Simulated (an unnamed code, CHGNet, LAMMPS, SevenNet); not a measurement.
## Enthalpy of formation of B20 (FeSi-type) FeSi: levels of theory against measurement

Reference value: -0.400 ± 0.02 eV/atom (measured, 298 K, copied from a table, unchecked, not corrected to a static lattice; as tabulated in Wang et al. (2021), doi:10.1038/s41598-021-94550-5).

| level (code) | value (eV/atom) | difference (eV/atom) |
|---|---|---|
| MEAM AlSiMgCuFe.meam (LAMMPS) | -0.186 | +0.214 |
| CHGNet 0.3.0 (CHGNet) | -0.568 | -0.168 |
| SevenNet-0 (SevenNet) | -0.567 | -0.167 |
| LDA (unnamed code) | -0.707 | -0.307 |
| PBE (unnamed code) | -0.511 | -0.111 |
| PBEsol (unnamed code) | -0.643 | -0.243 |
| PBE-D3(BJ) (unnamed code) | -0.643 | -0.243 |
| PBE-D4 (unnamed code) | -0.644 | -0.244 |
| rVV10 (unnamed code) | -0.417 | -0.017 |
| r²SCAN (unnamed code) | -0.274 | +0.126 |
| HSE06 (unnamed code) | -0.021 | +0.379 |
| PBE0 (unnamed code) | -0.049 | +0.351 |

Leaving aside MEAM AlSiMgCuFe.meam, which can be fitted to such values or carry a doubt: The best agreement in this table is that of rVV10 (-0.017 eV/atom). Farthest off: HSE06 (+0.379 eV/atom). Of these only rVV10 lands within 0.1 eV/atom.

The reference has no zero-point or thermal correction, while the calculations are for a static lattice, so the differences are not the levels' errors alone.  MEAM AlSiMgCuFe.meam: the potential file covers more elements than this solid holds. CHGNet 0.3.0: the energies of CHGNet 0.3.0 hold corrections fitted to measured formation enthalpies. The elements are ferromagnetic bcc Fe and diamond Si. In the density-functional runs FeSi was set up without magnetic moments; under the hybrids a magnetic state may lie lower, which would make their values more negative. Each level is taken at its own relaxed cell. Cutoffs and k meshes differ between the levels. The unnamed code's density-functional and Hartree–Fock values are scalar-relativistic unless marked +SOC, with PAW data made under PBE.

Empirical potentials (MEAM AlSiMgCuFe.meam) are fitted to chosen data, which need not cover the solid at hand: agreement can be built in, and what lay outside the fit can be far off. Machine-learned potentials (CHGNet 0.3.0, SevenNet-0) are trained on DFT data, which may include these solids.

Differences are worked out from the printed values.

The unnamed code is a program for electronic structure.
